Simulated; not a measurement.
# Al₂H₂ (triplet): the correlation ladder at distance Al1–Al2 = 1.876 Å, 6-31G, part 2 of 2

Gaussian basis; 6-31G, core rule «outside noble gas», up to 10 orbitals frozen. Earlier steps stand in the parts before.

### 10 CASSCF and MRCISD+Q, 4 electrons in 4 orbitals

File in.yaml:

```yaml
crystal:
  periodic: [false, false, false]
  atoms:
    - {symbol: Al, position_ang: [0.000000, 0.000000, -0.938000]}
    - {symbol: Al, position_ang: [0.000000, 0.000000, 0.938000]}
    - {symbol: H, position_ang: [0.000000, 0.000000, -2.512543]}
    - {symbol: H, position_ang: [0.000000, 0.000000, 2.512543]}
basis:
  gaussian: {orbitals: 6-31G}
magnetization: {spin_polarized: false, initial_magnetization: 2}
correlation: {method: fic_mrcisd_q, electrons: outside_noble_gas, active_space: {window: {electrons: 4, orbitals: 4}}}
```

Run with:

```
dft run in.yaml --threads 1 --pin off --events-out ev --progress --plain --max-ram 2393MiB
```

Log, shortened:

```text
Functional definition: HF
  name "HF"
  cite "Fock, Z. Phys. 61, 126 (1930) doi:10.1007/BF01340294"
  parent pbe
[...]
340 factors; integrals over basis functions are off by at most 1.1e-4 eV
[...]
mean field -13191.38306588 eV, -484.7743862306 hartree, gradient 1.7e-6 eV, S^2 2.000000; 0 other end points of the search recorded, 0 dependent functions left out
reference -13191.38306588 eV, -484.7743862306 hartree; 15, 13 occupied and 15, 17 virtual orbitals, 340 factors
state -13191.82326753 eV, -484.7905633427 hartree
contracted CI cycle   1: correlation 0.00000000 eV, 0.0000000000 hartree, residual 7.21e0 eV
contracted CI cycle   2: correlation -1.50365983 eV, -0.0552584796 hartree, residual 1.47e0 eV
contracted CI cycle   3: correlation -1.57642028 eV, -0.0579323766 hartree, residual 5.20e-1 eV
contracted CI cycle   4: correlation -1.58471726 eV, -0.0582372853 hartree, residual 1.91e-1 eV
contracted CI cycle   5: correlation -1.58588990 eV, -0.0582803789 hartree, residual 8.50e-2 eV
contracted CI cycle   6: correlation -1.58609491 eV, -0.0582879130 hartree, residual 3.51e-2 eV
contracted CI cycle   7: correlation -1.58612932 eV, -0.0582891775 hartree, residual 1.42e-2 eV
contracted CI cycle   8: correlation -1.58613473 eV, -0.0582893762 hartree, residual 5.18e-3 eV
contracted CI cycle   9: correlation -1.58613541 eV, -0.0582894013 hartree, residual 1.94e-3 eV
contracted CI cycle  10: correlation -1.58613551 eV, -0.0582894048 hartree, residual 7.35e-4 eV
state -13191.82326753 eV, -484.7905633427 hartree; corrected -13193.50738955 eV, -484.8524536854 hartree
Total energy: -13193.50738955 eV, -484.8524536854 hartree
```

Run time: 1.4 s. Hardware: 1 thread of Arm Neoverse N1, shared host.

From the report: 10 determinants; active occupations 1.97, 1.00, 1.00, 0.03.

### 11 CASSCF and NEVPT2, 4 electrons in 4 orbitals

in.yaml, as its differences from that of step 10:

```diff
@@ -10,2 +10,2 @@
 magnetization: {spin_polarized: false, initial_magnetization: 2}
-correlation: {method: fic_mrcisd_q, electrons: outside_noble_gas, active_space: {window: {electrons: 4, orbitals: 4}}}
+correlation: {method: sc_nevpt2, electrons: outside_noble_gas, active_space: {window: {electrons: 4, orbitals: 4}}}
```

Same command.

Log:

```text
Functional definition: HF
  name "HF"
  cite "Fock, Z. Phys. 61, 126 (1930) doi:10.1007/BF01340294"
  parent pbe
  exchange = exact_x
  correlation = 0
340 factors; integrals over basis functions are off by at most 1.1e-4 eV
mean field evaluation 1: about -13190.7690 eV, gradient 8.3e0 eV
mean field evaluation 2: about -13190.7975 eV, gradient 8.4e0 eV
mean field evaluation 4: about -13191.3805 eV, gradient 4.5e-1 eV
mean field evaluation 8: about -13191.3831 eV, gradient 1.4e-4 eV
mean field -13191.38306588 eV, -484.7743862306 hartree, gradient 1.7e-6 eV, S^2 2.000000; 0 other end points of the search recorded, 0 dependent functions left out
reference -13191.38306588 eV, -484.7743862306 hartree; 15, 13 occupied and 15, 17 virtual orbitals, 340 factors
state -13191.82326753 eV, -484.7905633427 hartree
state -13191.82326753 eV, -484.7905633427 hartree; corrected -13192.91545023 eV, -484.8307003165 hartree
Total energy: -13192.91545023 eV, -484.8307003165 hartree
```

Run time: 0.96 s. Hardware: 1 thread of Arm Neoverse N1, shared host.

From the report: 10 determinants; active occupations 1.97, 1.00, 1.00, 0.03.

### 12 CASSCF and MRCISD+Q, 8 electrons in 10 orbitals

in.yaml, as its differences from that of step 11:

```diff
@@ -10,2 +10,2 @@
 magnetization: {spin_polarized: false, initial_magnetization: 2}
-correlation: {method: sc_nevpt2, electrons: outside_noble_gas, active_space: {window: {electrons: 4, orbitals: 4}}}
+correlation: {method: fic_mrcisd_q, electrons: outside_noble_gas, active_space: {window: {electrons: 8, orbitals: 10}, shells: [{species: Al, l: s, shell: 3}, {species: Al, l: p, shell: 3}, {species: H, l: s, shell: 1}]}}
```

Launched as before.

Log, shortened:

```text
Functional definition: HF
  name "HF"
  cite "Fock, Z. Phys. 61, 126 (1930) doi:10.1007/BF01340294"
  parent pbe
[...]
584 factors; integrals over basis functions are off by at most 1.3e-7 eV
[...]
mean field -13191.38323648 eV, -484.7743925000 hartree, gradient 1.8e-6 eV, S^2 2.000000; 0 other end points of the search recorded, 0 dependent functions left out
reference -13191.38323648 eV, -484.7743925000 hartree; 15, 13 occupied and 15, 17 virtual orbitals, 584 factors
state -13192.97221080 eV, -484.8327862292 hartree
contracted CI cycle   1: correlation 0.00000000 eV, 0.0000000000 hartree, residual 4.16e0 eV
contracted CI cycle   2: correlation -0.49702421 eV, -0.0182653030 hartree, residual 9.91e-1 eV
contracted CI cycle   3: correlation -0.52279303 eV, -0.0192122894 hartree, residual 2.36e-1 eV
contracted CI cycle   4: correlation -0.52411932 eV, -0.0192610296 hartree, residual 6.40e-2 eV
contracted CI cycle   5: correlation -0.52419424 eV, -0.0192637829 hartree, residual 1.63e-2 eV
contracted CI cycle   6: correlation -0.52419976 eV, -0.0192639860 hartree, residual 3.85e-3 eV
contracted CI cycle   7: correlation -0.52420007 eV, -0.0192639974 hartree, residual 9.38e-4 eV
state -13192.97221080 eV, -484.8327862292 hartree; corrected -13193.50651668 eV, -484.8524216080 hartree
Total energy: -13193.50651668 eV, -484.8524216080 hartree
Checks for a lower state left out: starts, orbital_swaps
```

Wall time 12 s (1 thread of Arm Neoverse N1, shared host); peak memory 0.51 GiB.

From the report: 5,464 determinants; active occupations 1.98, 1.96, 1.96, 0.99, 0.99, 0.05, 0.03, 0.02, 0.02, 0.01.

### 13 CASSCF and NEVPT2, 8 electrons in 10 orbitals

File in.yaml:

```yaml
crystal:
  periodic: [false, false, false]
  atoms:
    - {symbol: Al, position_ang: [0.000000, 0.000000, -0.938000]}
    - {symbol: Al, position_ang: [0.000000, 0.000000, 0.938000]}
    - {symbol: H, position_ang: [0.000000, 0.000000, -2.512543]}
    - {symbol: H, position_ang: [0.000000, 0.000000, 2.512543]}
basis:
  gaussian: {orbitals: 6-31G}
magnetization: {spin_polarized: false, initial_magnetization: 2}
correlation: {method: sc_nevpt2, electrons: outside_noble_gas, active_space: {window: {electrons: 8, orbitals: 10}, shells: [{species: Al, l: s, shell: 3}, {species: Al, l: p, shell: 3}, {species: H, l: s, shell: 1}]}}
```

Launched as before.

Log:

```text
Functional definition: HF
  name "HF"
  cite "Fock, Z. Phys. 61, 126 (1930) doi:10.1007/BF01340294"
  parent pbe
  exchange = exact_x
  correlation = 0
584 factors; integrals over basis functions are off by at most 1.3e-7 eV
mean field evaluation 1: about -13190.7671 eV, gradient 8.3e0 eV
mean field evaluation 2: about -13190.7972 eV, gradient 8.4e0 eV
mean field evaluation 4: about -13191.3806 eV, gradient 4.5e-1 eV
mean field evaluation 8: about -13191.3832 eV, gradient 1.4e-4 eV
mean field -13191.38323648 eV, -484.7743925000 hartree, gradient 1.8e-6 eV, S^2 2.000000; 0 other end points of the search recorded, 0 dependent functions left out
reference -13191.38323648 eV, -484.7743925000 hartree; 15, 13 occupied and 15, 17 virtual orbitals, 584 factors
state -13192.97221080 eV, -484.8327862292 hartree
state -13192.97221080 eV, -484.8327862292 hartree; corrected -13193.33081193 eV, -484.8459645776 hartree
Total energy: -13193.33081193 eV, -484.8459645776 hartree
Checks for a lower state left out: starts, orbital_swaps
```

It took 8 s on 1 thread of Arm Neoverse N1, shared host.

From the report: 5,464 determinants; active occupations 1.98, 1.96, 1.96, 0.99, 0.99, 0.05, 0.03, 0.02, 0.02, 0.01.

### 14 Full CI

in.yaml, as its differences from that of step 13:

```diff
@@ -10,2 +10,2 @@
 magnetization: {spin_polarized: false, initial_magnetization: 2}
-correlation: {method: sc_nevpt2, electrons: outside_noble_gas, active_space: {window: {electrons: 8, orbitals: 10}, shells: [{species: Al, l: s, shell: 3}, {species: Al, l: p, shell: 3}, {species: H, l: s, shell: 1}]}}
+correlation: {method: fci, electrons: outside_noble_gas}
```

Same command.

Log:

```text
Functional definition: HF
  name "HF"
  cite "Fock, Z. Phys. 61, 126 (1930) doi:10.1007/BF01340294"
  parent pbe
  exchange = exact_x
  correlation = 0
584 factors; integrals over basis functions are off by at most 1.3e-7 eV
mean field evaluation 1: about -13190.7671 eV, gradient 8.3e0 eV
mean field evaluation 2: about -13190.7972 eV, gradient 8.4e0 eV
mean field evaluation 4: about -13191.3806 eV, gradient 4.5e-1 eV
mean field evaluation 8: about -13191.3832 eV, gradient 1.4e-4 eV
mean field -13191.38323648 eV, -484.7743925000 hartree, gradient 1.8e-6 eV, S^2 2.000000; 0 other end points of the search recorded, 0 dependent functions left out
mean field evaluation 16: about -13191.4569 eV, gradient 3.5e-1 eV
10 core orbitals not correlated: weight in the atoms' cores, before any rotation towards them, 1.000 or more for the frozen orbitals, at most 0.000 for the correlated occupied ones
reference -13191.38323648 eV, -484.7743925000 hartree; 5, 3 occupied and 15, 17 virtual orbitals, 584 factors
state -13193.51204596 eV, -484.8526248054 hartree
Total energy: -13193.51204596 eV, -484.8526248054 hartree
```

Wall time 74 s (1 thread of Arm Neoverse N1, shared host); peak memory 0.37 GiB.

From the report: 2,920,256 determinants, symmetry B1g.

### 15 Natural occupations

Natural occupations of the FCI state about the gap (report; correlated orbitals 1 to 10): 1.968, 1.954, 1.954, 0.984, 0.984, 0.053, 0.028, 0.021, 0.021, 0.007. The count of effectively unpaired electrons, Σ n²(2 − n)², is 2.04; a single determinant of this spin has 2.

### 16 The ladder

The yardstick is full CI for this spin, exact in this basis with these frozen cores. Rows without a time come out of other runs: HF, MP2 and CCSD of CCSD(T), CCSDT of CCSDT(Q), CASSCF and MRCISD of the multireference runs. The times of RCCSD(T), UCCSD(T) include forces.

Differences are taken before rounding.

```
          method  energy from the lowest ROHF (meV)  from FCI (meV)    time
             ROHF                               0.0         +2129.0        
             UHF                             -78.3         +2050.6        
            RMP2                           -1458.3          +670.6        
            UMP2                           -1479.9          +649.1        
            CISD                           -1987.7          +141.3   1.8 s
           RCCSD                           -2070.2           +58.8        
           UCCSD                           -2071.6           +57.4        
        RCCSD(T)                           -2109.0           +20.0   1.2 s
        UCCSD(T)                           -2109.0           +20.0   1.2 s
         BCCD(T)                           -2109.1           +19.8   0.9 s
          RCCSDT                           -2126.1            +2.9        
          UCCSDT                           -2126.1            +2.8        
          CISDTQ                           -2125.5            +3.5    11 s
       RCCSDT(Q)                           -2128.1            +0.8   4.6 s
       UCCSDT(Q)                           -2128.2            +0.8   4.2 s
     CASSCF pair                            -440.2         +1688.8        
     NEVPT2 pair                           -1532.4          +596.6  0.96 s
     MRCISD pair                           -2026.3          +102.6        
   MRCISD+Q pair                           -2124.3            +4.7   1.4 s
  CASSCF valence                           -1589.1          +539.8        
  NEVPT2 valence                           -1947.7          +181.2     8 s
  MRCISD valence                           -2113.3           +15.6        
MRCISD+Q valence                           -2123.5            +5.5    12 s
             FCI                           -2129.0               0    74 s
```

Among the levels timed on like hardware and quicker than the yardstick, those that no quicker one beats, quickest first: BCCD(T) (0.9 s, +19.8 meV); MRCISD+Q pair (1.4 s, +4.7 meV); UCCSDT(Q) (4.2 s, +0.8 meV).

### 17 Outcome

The summary covers parts 1 to 2.

| quantity | value |
| --- | --- |
| FCI from the ROHF energy | -2.1290 eV |
| RMP2 from FCI | +670.6 meV |
| UMP2 from FCI | +649.1 meV |
| RCCSD from FCI | +58.8 meV |
| RCCSD(T) from FCI | +20.0 meV |
| UCCSD(T) from FCI | +20.0 meV |
| RCCSDT(Q) from FCI | +0.8 meV |
| UCCSDT(Q) from FCI | +0.8 meV |
| NEVPT2 pair from FCI | +596.6 meV |
| MRCISD+Q pair from FCI | +4.7 meV |
| NEVPT2 valence from FCI | +181.2 meV |
| levels within 1 kcal/mol (43 meV) | RCCSD(T), UCCSD(T), BCCD(T), RCCSDT, UCCSDT, CISDTQ, RCCSDT(Q), UCCSDT(Q), MRCISD+Q pair, MRCISD valence, MRCISD+Q valence |
| T1 diagnostic | 0.021 |
| effectively unpaired electrons | 2.04 |

In words: RCCSD(T) misses by +20.0 meV, 0.9 % of the correlation energy. One determinant dominates. Of the multireference levels listed MRCISD+Q pair comes nearest in total energy (+4.7 meV), which doesn't show that its space is the better one. These misses are within one basis, not against nature; the frozen cores of restricted and unrestricted runs differ, which can shift their rows.

Levels on UHF freeze UHF's core orbitals, full CI those of ROHF, so the U rows can settle a little off it for that reason alone.

With open shells the CI space here admits some triples and quadruples, so it is larger than plain CISD.

UCCSDT(Q) reaches 0.8 meV from the reference in 4.2 s, where FCI took 74 s; the quickest level in the cost chart, BCCD(T), takes 0.9 s and misses by 19.8 meV.
